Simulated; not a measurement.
# B2H (quartet): correlated methods under varied settings at scale of all distances = 1.139, part 2 of 2

Gaussian basis; the settings change from run to run. Earlier steps stand in the parts before.

## Step 6: CCSD(T) on UHF/6-31G

Contents of in.yaml:

```yaml
crystal:
  periodic: [false, false, false]
  atoms:
    - {symbol: B, position_ang: [0.000000, 0.000000, 0.129914]}
    - {symbol: B, position_ang: [0.000000, 0.000000, -1.601852]}
    - {symbol: H, position_ang: [0.000000, 0.000000, 1.471938]}
basis:
  gaussian: {orbitals: 6-31G}
magnetization: {spin_polarized: true, initial_magnetization: 3}
correlation: {method: ccsd_t, electrons: valence}
```

Command:

```sh
$ dft run in.yaml --threads 1 --pin off --events-out ev --progress --plain --max-ram 2393MiB
```

The log of the run:

```text
Functional definition: HF
  name "HF"
  cite "Fock, Z. Phys. 61, 126 (1930) doi:10.1007/BF01340294"
  parent pbe
  exchange = exact_x
  correlation = 0
284 factors; integrals over basis functions are off by at most 2.8e-4 eV
mean field evaluation 1: about -1351.9887 eV, gradient 7.8e0 eV
mean field evaluation 2: about -1351.9931 eV, gradient 7.8e0 eV
mean field evaluation 4: about -1353.4354 eV, gradient 1.9e0 eV
mean field evaluation 8: about -1353.5719 eV, gradient 2.4e-1 eV
mean field evaluation 16: about -1353.5180 eV, gradient 1.1e0 eV
mean field evaluation 32: about -1350.9680 eV, gradient 8.0e-2 eV
mean field evaluation 64: about -1350.9664 eV, gradient 8.4e-4 eV
mean field -1353.57450685 eV, -49.7429456410 hartree, gradient 8.0e-6 eV, S^2 3.758103; 3 other end points of the search recorded, 0 dependent functions left out
determinant -1353.57450685 eV, -49.7429456410 hartree, with singles and doubles -1356.22929819 eV, -49.8405074231 hartree
determinant -1350.96644856 eV, -49.6471012665 hartree, with singles and doubles -1352.90416821 eV, -49.7183111505 hartree
2 core orbitals not correlated: weight in the atoms' cores, before any rotation towards them, 1.000 or more for the frozen orbitals, at most 0.000 for the correlated occupied ones
reference -1353.57450685 eV, -49.7429456410 hartree; 5, 2 occupied and 13, 16 virtual orbitals, 284 factors
second order -2.01453770 eV of doubles, -0.00000000 eV of singles
cycle   1  -2.65468973 eV  change    1.0e-4 eV  update   5.4e-4
cycle   2  -2.65462517 eV  change    6.5e-5 eV  update   3.2e-4
cycle   3  -2.65459080 eV  change    3.4e-5 eV  update   1.1e-4
cycle   4  -2.65460052 eV  change   -9.7e-6 eV  update   6.1e-5
cycle   5  -2.65467322 eV  change   -7.3e-5 eV  update   1.9e-5
cycle   6  -2.65469300 eV  change   -2.0e-5 eV  update   4.0e-6
cycle   7  -2.65469498 eV  change   -2.0e-6 eV  update   1.4e-6
perturbative correction -0.08056138 eV, -0.0029605762 hartree
Total energy: -1356.30976321 eV, -49.8434644581 hartree
```

It took 0.3 s on 1 thread of Arm Neoverse V2, shared host.

From the report: ⟨S²⟩ of the determinant 3.758 (pure quartet: 3.75); correlation -2.7353 eV; T1 0.024; largest double amplitude 0.12.

## Step 7: CCSDT on ROHF/def2-mTZVP

Contents of in.yaml:

```yaml
crystal:
  periodic: [false, false, false]
  atoms:
    - {symbol: B, position_ang: [0.000000, 0.000000, 0.129914]}
    - {symbol: B, position_ang: [0.000000, 0.000000, -1.601852]}
    - {symbol: H, position_ang: [0.000000, 0.000000, 1.471938]}
basis:
  gaussian: {orbitals: def2-mTZVP}
magnetization: {spin_polarized: false, initial_magnetization: 3}
correlation: {method: ccsdt, electrons: valence, diis_vectors: 4}
scf: {omitted_lower_state_checks: [cluster_reference]}
```

Same command.

The log of the run:

```text
Functional definition: HF
  name "HF"
  cite "Fock, Z. Phys. 61, 126 (1930) doi:10.1007/BF01340294"
  parent pbe
  exchange = exact_x
  correlation = 0
these checks for a lower state are left out or cut short: cluster_reference
674 factors; integrals over basis functions are off by at most 2.5e-7 eV
mean field evaluation 1: about -1352.3266 eV, gradient 9.2e0 eV
mean field evaluation 2: about -1352.3380 eV, gradient 9.2e0 eV
mean field evaluation 4: about -1354.0396 eV, gradient 1.7e0 eV
mean field evaluation 8: about -1354.1499 eV, gradient 9.9e-2 eV
mean field evaluation 16: about -1354.1124 eV, gradient 4.8e-1 eV
mean field -1354.15128642 eV, -49.7641418992 hartree, gradient 6.4e-6 eV, S^2 3.750000; 2 other end points of the search recorded, 0 dependent functions left out
2 core orbitals not correlated: weight in the atoms' cores, before any rotation towards them, 1.000 or more for the frozen orbitals, at most 0.000 for the correlated occupied ones
reference -1354.15128642 eV, -49.7641418992 hartree; 5, 2 occupied and 34, 37 virtual orbitals, 674 factors
second order -2.82387782 eV of doubles, -0.02473947 eV of singles
cycle   1  -3.24944085 eV  change   -4.0e-1 eV  update   7.6e-2
cycle   2  -3.59556439 eV  change   -3.5e-1 eV  update   3.9e-2
cycle   3  -3.69613455 eV  change   -1.0e-1 eV  update   2.2e-2
cycle   4  -3.69965130 eV  change   -3.5e-3 eV  update   1.1e-2
cycle   5  -3.70820903 eV  change   -8.6e-3 eV  update   4.4e-3
cycle   6  -3.70594859 eV  change    2.3e-3 eV  update   2.1e-3
cycle   7  -3.70723167 eV  change   -1.3e-3 eV  update   1.2e-3
cycle   8  -3.70791555 eV  change   -6.8e-4 eV  update   4.3e-4
cycle   9  -3.70847889 eV  change   -5.6e-4 eV  update   2.5e-4
cycle  10  -3.70870747 eV  change   -2.3e-4 eV  update   1.2e-4
cycle  11  -3.70871202 eV  change   -4.6e-6 eV  update   6.3e-5
cycle  12  -3.70873047 eV  change   -1.8e-5 eV  update   3.6e-5
cycle  13  -3.70873001 eV  change    4.6e-7 eV  update   1.6e-5
cycle  14  -3.70873774 eV  change   -7.7e-6 eV  update   1.0e-5
cycle  15  -3.70874081 eV  change   -3.1e-6 eV  update   4.7e-6
cycle  16  -3.70874402 eV  change   -3.2e-6 eV  update   2.7e-6
cycle  17  -3.70874578 eV  change   -1.8e-6 eV  update   1.5e-6
cycle  18  -3.70874635 eV  change   -5.8e-7 eV  update   6.7e-7
cycle  19  -3.70874686 eV  change   -5.1e-7 eV  update   4.6e-7
cycle  20  -3.70874706 eV  change   -2.0e-7 eV  update   2.6e-7
Total energy: -1357.86003348 eV, -49.9004358398 hartree
Checks for a lower state left out: cluster_reference
```

It took 5.5 s on 1 thread of Arm Neoverse V2, shared host.

From the report: correlation -3.7087 eV; T1 0.035; largest double amplitude 0.11.

## Step 8: NEVPT4(SD)(5,4)/6-31G

Contents of in.yaml:

```yaml
crystal:
  periodic: [false, false, false]
  atoms:
    - {symbol: B, position_ang: [0.000000, 0.000000, 0.129914]}
    - {symbol: B, position_ang: [0.000000, 0.000000, -1.601852]}
    - {symbol: H, position_ang: [0.000000, 0.000000, 1.471938]}
basis:
  gaussian: {orbitals: 6-31G}
magnetization: {spin_polarized: false, initial_magnetization: 3}
correlation: {method: fic_nevpt4_sd, electrons: outside_noble_gas, active_space: {window: {electrons: 5, orbitals: 4}, states: [{multiplicity: 4, weights: [0.5, 1]}], root: 0}}
```

Launched as before.

The log of the run:

```text
Functional definition: HF
  name "HF"
  cite "Fock, Z. Phys. 61, 126 (1930) doi:10.1007/BF01340294"
  parent pbe
  exchange = exact_x
  correlation = 0
439 factors; integrals over basis functions are off by at most 1.3e-7 eV
mean field evaluation 1: about -1351.9205 eV, gradient 8.5e0 eV
mean field evaluation 2: about -1351.9233 eV, gradient 8.6e0 eV
mean field evaluation 4: about -1353.4406 eV, gradient 1.7e0 eV
mean field evaluation 8: about -1353.5287 eV, gradient 1.6e-1 eV
mean field evaluation 16: about -1347.8240 eV, gradient 8.0e0 eV
mean field evaluation 32: about -1351.9488 eV, gradient 1.2e1 eV
mean field -1353.52910397 eV, -49.7412771158 hartree, gradient 9.1e-7 eV, S^2 3.750000; 3 other end points of the search recorded, 0 dependent functions left out
reference -1353.52910397 eV, -49.7412771158 hartree; 7, 4 occupied and 13, 16 virtual orbitals, 439 factors
state -1353.43894068 eV, -49.7379636762 hartree
state -1346.67841214 eV, -49.4895188347 hartree
state -1353.43894068 eV, -49.7379636762 hartree; corrected -1356.01101460 eV, -49.8324856492 hartree
state -1346.67841214 eV, -49.4895188347 hartree; corrected -1350.15184499 eV, -49.6171651375 hartree
Total energy: -1356.01101460 eV, -49.8324856492 hartree
```

Wall time 0.51 s (1 thread of Arm Neoverse V2, shared host).

From the report: 2 determinants; active occupations (of the averaged states) 1.67, 1.33, 1.00, 1.00.

## Step 9: CCSDT/6-31++G**

Contents of in.yaml:

```yaml
crystal:
  periodic: [false, false, false]
  atoms:
    - {symbol: B, position_ang: [0.000000, 0.000000, 0.129914]}
    - {symbol: B, position_ang: [0.000000, 0.000000, -1.601852]}
    - {symbol: H, position_ang: [0.000000, 0.000000, 1.471938]}
basis:
  gaussian: {orbitals: "6-31++G**"}
magnetization: {spin_polarized: false, initial_magnetization: 3}
hamiltonian: {xc: {name: B3LYP}}
correlation: {method: ccsdt, electrons: valence}
```

Same command.

The log of the run:

```text
Functional definition: B3LYP
  name "B3LYP"
  cite "Stephens, Devlin, Chabalowski & Frisch, J. Phys. Chem. 98, 11623 (1994) doi:10.1021/j100096a001"
  cite "Becke, Phys. Rev. A 38, 3098 (1988) doi:10.1103/PhysRevA.38.3098"
  cite "Lee, Yang & Parr, Phys. Rev. B 37, 785 (1988) doi:10.1103/PhysRevB.37.785"
  cite "Vosko, Wilk & Nusair, Can. J. Phys. 58, 1200 (1980) doi:10.1139/p80-159"
  parameter a0 = 0.2
  parameter ax = 0.72
  parameter ac = 0.81
  exchange = (1 - a0 - ax)*slater_x + ax*b88_x + a0*exact_x
  correlation = (1 - ac)*vwn_rpa_c + ac*lyp_c
684 factors; integrals over basis functions are off by at most 1.8e-7 eV
mean field evaluation 1: about -1361.5042 eV, gradient 1.3e1 eV
mean field evaluation 2: about -1361.5062 eV, gradient 1.3e1 eV
mean field evaluation 4: about -1362.2059 eV, gradient 6.4e0 eV
mean field evaluation 8: about -1362.5062 eV, gradient 1.1e-1 eV
mean field evaluation 16: about -1362.5062 eV, gradient 1.0e-6 eV
mean field -1362.50623101 eV, -50.0711804497 hartree, gradient 1.0e-6 eV, S^2 3.750000; 0 other end points of the search recorded, 0 dependent functions left out
mean field evaluation 32: about -1353.9626 eV, gradient 5.5e-1 eV
2 core orbitals not correlated: weight in the atoms' cores, before any rotation towards them, 1.000 or more for the frozen orbitals, at most 0.000 for the correlated occupied ones
reference -1353.64117333 eV, -49.7453955891 hartree; 5, 2 occupied and 37, 40 virtual orbitals, 684 factors
second order -3.28207088 eV of doubles, -0.20282497 eV of singles
cycle   1  -3.77264482 eV  change   -2.9e-1 eV  update   6.8e-2
cycle   2  -4.04041971 eV  change   -2.7e-1 eV  update   3.3e-2
cycle   3  -4.15706624 eV  change   -1.2e-1 eV  update   1.6e-2
cycle   4  -4.15329782 eV  change    3.8e-3 eV  update   6.5e-3
cycle   5  -4.15598365 eV  change   -2.7e-3 eV  update   3.8e-3
cycle   6  -4.15875321 eV  change   -2.8e-3 eV  update   1.6e-3
cycle   7  -4.15855033 eV  change    2.0e-4 eV  update   7.0e-4
cycle   8  -4.15868866 eV  change   -1.4e-4 eV  update   2.9e-4
cycle   9  -4.15887326 eV  change   -1.8e-4 eV  update   1.1e-4
cycle  10  -4.15878506 eV  change    8.8e-5 eV  update   5.2e-5
cycle  11  -4.15882003 eV  change   -3.5e-5 eV  update   2.8e-5
cycle  12  -4.15882025 eV  change   -2.2e-7 eV  update   1.3e-5
cycle  13  -4.15882833 eV  change   -8.1e-6 eV  update   6.5e-6
cycle  14  -4.15883220 eV  change   -3.9e-6 eV  update   2.7e-6
cycle  15  -4.15883233 eV  change   -1.3e-7 eV  update   1.2e-6
cycle  16  -4.15883187 eV  change    4.5e-7 eV  update   6.7e-7
Total energy: -1357.80000521 eV, -49.8982298414 hartree
```

Run time: 5.5 s. Hardware: 1 thread of Arm Neoverse V2, shared host.

From the report: correlation -4.1588 eV; T1 0.016; largest double amplitude 0.08. The orbitals are Kohn-Sham ones, so correlation energy and T1 don't compare with those on Hartree-Fock orbitals.

## Step 10: CASSCF(3,5)/def2-mTZVP

in.yaml: that of step 9 with these lines changed.

```diff
@@ -7,5 +7,5 @@
 basis:
-  gaussian: {orbitals: "6-31++G**"}
+  gaussian: {orbitals: def2-mTZVP}
 magnetization: {spin_polarized: false, initial_magnetization: 3}
-hamiltonian: {xc: {name: B3LYP}}
-correlation: {method: ccsdt, electrons: valence}
+correlation: {active_space: {window: {electrons: 3, orbitals: 5}}}
+output: {forces: true}
```

Same command.

The log of the run:

```text
Functional definition: HF
  name "HF"
  cite "Fock, Z. Phys. 61, 126 (1930) doi:10.1007/BF01340294"
  parent pbe
  exchange = exact_x
  correlation = 0
385 factors; integrals over basis functions are off by at most 1.1e-3 eV
mean field evaluation 1: about -1352.3266 eV, gradient 9.2e0 eV
mean field evaluation 2: about -1352.3380 eV, gradient 9.2e0 eV
mean field evaluation 4: about -1354.0396 eV, gradient 1.7e0 eV
mean field evaluation 8: about -1354.1499 eV, gradient 9.9e-2 eV
mean field evaluation 16: about -1354.1124 eV, gradient 4.8e-1 eV
mean field -1354.15127584 eV, -49.7641415106 hartree, gradient 6.4e-6 eV, S^2 3.750000; 2 other end points of the search recorded, 0 dependent functions left out
reference -1354.15127584 eV, -49.7641415106 hartree; 7, 4 occupied and 34, 37 virtual orbitals, 385 factors
state -1354.56490441 eV, -49.7793420799 hartree
the calculation of the forces begins
Total energy: -1354.56490441 eV, -49.7793420799 hartree
Atom 0 at     0.000000     0.000000     0.129914 Å, force    -0.000000     0.000000    -1.446878 eV/Å
Atom 1 at     0.000000     0.000000    -1.601852 Å, force     0.000000    -0.000000     4.760850 eV/Å
Atom 2 at     0.000000     0.000000     1.471938 Å, force     0.000000    -0.000000    -3.313972 eV/Å
Dipole moment:    -0.000000     0.000000     0.136320 e Å
```

Wall time 0.33 s (1 thread of Arm Neoverse V2, shared host).

From the report: 10 determinants; active occupations 1.00, 0.96, 0.96, 0.04, 0.04.

## Step 11: All runs side by side

Where basis and cores are those of an earlier FCI/6-31G run (-1356.3476 eV), and the state is the same kind, the miss against it is given.

```csv
level,correlated,functions,energy (eV),from FCI (meV),time
HF/6-31G,,20,-1353.5291,2818.5,0.42 s
"MRCISD+Q(relaxed)(5,7)/6-31G (mean of several states)",valence,20,-1352.7912,,2.6 s
BCCD/6-31G* (on PBE0 orbitals),valence,32,-1357.3086,,1.7 s
CCSD(T) on UHF/6-31G,outside noble gas,20,-1356.3098,37.9,0.39 s
CCSD(T) on UHF/6-31G,valence,20,-1356.3098,37.9,0.3 s
CCSDT on ROHF/def2-mTZVP,valence,41,-1357.8600,,5.5 s
"NEVPT4(SD)(5,4)/6-31G (lowest root of an average)",outside noble gas,20,-1356.0110,,0.51 s
CCSDT/6-31++G** (on B3LYP orbitals),valence,44,-1357.8000,,5.5 s
"CASSCF(3,5)/def2-mTZVP",,41,-1354.5649,,0.33 s
```

## Step 12: Results

The summary covers parts 1 to 2.

```
quantity                                       value
    runs                                           9
quickest                 CCSD(T) on UHF/6-31G, 0.3 s
 slowest  CCSDT/6-31++G** (on B3LYP orbitals), 5.5 s
```

In words: Total energies in different bases, with other cores or another treatment of relativity can't be set against each other. CCSDT/6-31++G** (on B3LYP orbitals) took 18 times as long as CCSD(T) on UHF/6-31G; the jobs differ in more than the method. Hartree-Fock, CASSCF and CASCI lack dynamic correlation by design.
